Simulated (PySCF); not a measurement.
**NO+ (NO+): geometry, NMR shifts, spin-spin couplings, electronic excitations and core binding energies**

What NMR shifts, spin-spin couplings, electronic excitations and core binding energies should NO+ (NO+) (`N#[O+]`) show?

The runs use PySCF 2.14.0, with density-fitted response routines of our own; the level of theory stands in each step. All values are computed, except where a source is named. Atoms count from 0, in the outputs and in this text.

**1. Starting geometry**

2 atoms, charge 1, multiplicity 1; geometry from: GFN2-xTB. The atoms were then displaced at random by about 0.03 Å, so the start is not that level's minimum.

Bonds of the start (Å): N0–O1 1.13.

**2. Relaxing the molecule at PBE0-D3(BJ)/def2-SVP**

Job settings and geometry (Å):

```
{"job": {"xc": "PBE0", "basis": "def2-SVP", "d3": "d3bj", "grid": 1, "shake": 0.03, "kind": "geom"}, "charge": 1, "multiplicity": 1}
N      0.589880    -0.082350     0.006730
O     -0.540170    -0.005360    -0.028960
```

Started as:

```
$ OMP_NUM_THREADS=1 python probes_run.py task.json out
```

One launch serves the whole session: the jobs run in the order shown.

**Question.** This job is followed by: GIAO PBE0/pcSseg-1 NMR shielding, non-relativistic, gas phase; B3LYP/pcJ-1 indirect spin-spin coupling, non-relativistic, gas phase; TDDFT CAM-B3LYP/def2-SVPD, vertical, gas phase, core orbitals frozen in the response; GIAO PBE/pcSseg-2 NMR shielding, non-relativistic, gas phase; delta-SCF UKS SCAN, pcX-2 on the ionised atom, pcseg-1 elsewhere, spin-free X2C. Predict these results of the whole session: point group; rotational constants (main isotopes); 15N shifts against NH3 (PBE0/pcSseg-1); 17O shifts against H2O (PBE0/pcSseg-1); largest coupling of the table (B3LYP/pcJ-1); lowest singlet (CAM-B3LYP/def2-SVPD); brightest single state of those computed; lowest triplet; vertical ionisation energy (ΔSCF); vertical electron affinity (ΔSCF); O1s binding energies, SCAN/pcX-2; range of the shift of O1.

The runs gave:

| quantity | value |
| --- | --- |
| point group | Cinfv |
| rotational constants (main isotopes) | 60.26, 60.26 GHz |
| 15N shifts against NH3 (PBE0/pcSseg-1) | 424.2 ppm |
| 17O shifts against H2O (PBE0/pcSseg-1) | 529.8 ppm |
| largest coupling of the table (B3LYP/pcJ-1) | 1J(N,O) N0–O1, -17.8 Hz |
| lowest singlet (CAM-B3LYP/def2-SVPD) | 9.93 eV (125 nm), f = 0.016 |
| brightest single state of those computed | state 8, 17.32 eV, f = 0.538 |
| lowest triplet | 7.51 eV |
| vertical ionisation energy (ΔSCF) | 29.68 eV |
| vertical electron affinity (ΔSCF) | 9.37 eV |
| O1s binding energies, SCAN/pcX-2 | O1 558.22 eV |
| range of the shift of O1 | 512.1 to 529.8 ppm |

What this shows: The start was shaken at random, so part of the energy gained undoes that. The optimisation took 3 steps and gained 0.411 eV; among the close pairs (by a distance rule), N0–O1 changed most, from 1.133 to 1.060 Å. At PBE0/pcSseg-1: Shielding is most anisotropic at O1 (span 900 ppm, paramagnetic term -589 ppm). In the run at B3LYP/pcJ-1, the largest coupling of the table is N0–O1, -17.8 Hz, of which the Fermi-contact term gives -15.1 Hz. The lowest computed singlet (9.93 eV) lies 1.30 eV from the lowest measured one (8.62 eV): they may be different states (doubly excited ones can't be computed here), or differ by the method's error or as vertical against adiabatic energies. The lowest computed triplet (7.51 eV) lies 1.04 eV from the lowest measured one (6.47 eV): they may be different states (doubly excited ones can't be computed here), or differ by the method's error or as vertical against adiabatic energies. The first singlet state (HOMO→LUMO 0.98) lies at 9.93 eV and is weak; of the 10 states computed, the strongest absorption comes from state 8 at 17.32 eV. The lowest triplet lies 2.42 eV below the lowest singlet (triplets in Tamm-Dancoff, singlets in full TDDFT). ΔSCF puts the ionisation energy at 29.68 eV, 2.67 eV above −ε(HOMO). In ppm, O1 moves most: its shift spreads over 17.6 ppm, from 512.1 (PBE/pcSseg-2) to 529.8 (PBE0/pcSseg-1). Part of that comes from the computed reference.

**Sources of the measured values.**

Huber, Herzberg, Constants of Diatomic Molecules, NIST Chemistry WebBook reports, for the gas: excitation to a 3Sigma+ 6.4707 eV; excitation to b 3Pip 7.3448 eV; excitation to w 3Delta 7.6721 eV; excitation to b' 3Sigma- 8.3962 eV; excitation to A' 1Sigma+ 8.6219 eV; excitation to W 1Delta 8.8587 eV; excitation to A 1Pi 9.1093 eV.

Timing: 6 timed runs behind this (inputs of 2 atoms) took 0.7 to 2.7 s of wall time each (median 1.3 s), on one thread of AMD EPYC 7R43. For example: B3LYP/pcJ-1 indirect spin-spin coupling, 0.7 s; PBE0-D3(BJ)/def2-SVP geometry optimisation, 1.3 s; PBE/pcSseg-2 NMR shielding, 1.3 s; PBE0/pcSseg-1 NMR shielding, 1.4 s; TDDFT CAM-B3LYP/def2-SVPD, 2.7 s. The times give a sense of scale, and aren't a controlled comparison. The hosts were shared with other jobs, which can slow a run.
